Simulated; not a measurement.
System: rock-salt RbI. Method: r²SCAN+SOC (plane waves, PAW).

Run with plane-wave cutoff 560 eV, 8×8×8 k mesh, Fermi–Dirac smearing 0.01 eV, PAW data made under PBE.

Equation-of-state points:

```
V (Å³/atom)  E − E_lowest (meV/atom)  P (GPa)
-----------  -----------------------  -------
47.638                          7.07    0.794
48.651                          3.01    0.496
49.665                          0.72    0.233
50.678                          0.00   -0.001
51.692                          0.67   -0.208
52.706                          2.58   -0.391
53.719                          5.58   -0.553
```

**Question.** Estimate the bulk modulus from the pressures at 49.665 and 51.692 Å³/atom, and compare it with a fit to all energies.

**Answer.** B = −V dP/dV. Between V = 49.665 and 51.692 Å³/atom, dP/dV = (-0.208 − (0.233))/(51.692 − 49.665) = -0.218 GPa per Å³/atom; at the midpoint 50.678 Å³/atom this gives B ≈ 11.0 GPa. The third-order Birch–Murnaghan fit gives V0 = 50.673 Å³/atom, B0 = 11.0 GPa, B′ = 5.1, which lies within 1 % of that estimate.

Measured, for comparison: bulk modulus 13.1 GPa (4 K, zero-point motion not removed; as tabulated in Doll and Stoll (1998), arXiv:cond-mat/9801031); equilibrium volume per atom 47.89 Å³/atom (low temperature, zero-point motion not removed; as tabulated in Doll and Stoll (1998), arXiv:cond-mat/9801031). Computed (rounded) less measured: bulk modulus -16 %, equilibrium volume per atom +5.8 %.

Computing time: roughly 9 core-minutes.

The program is a first-principles code.
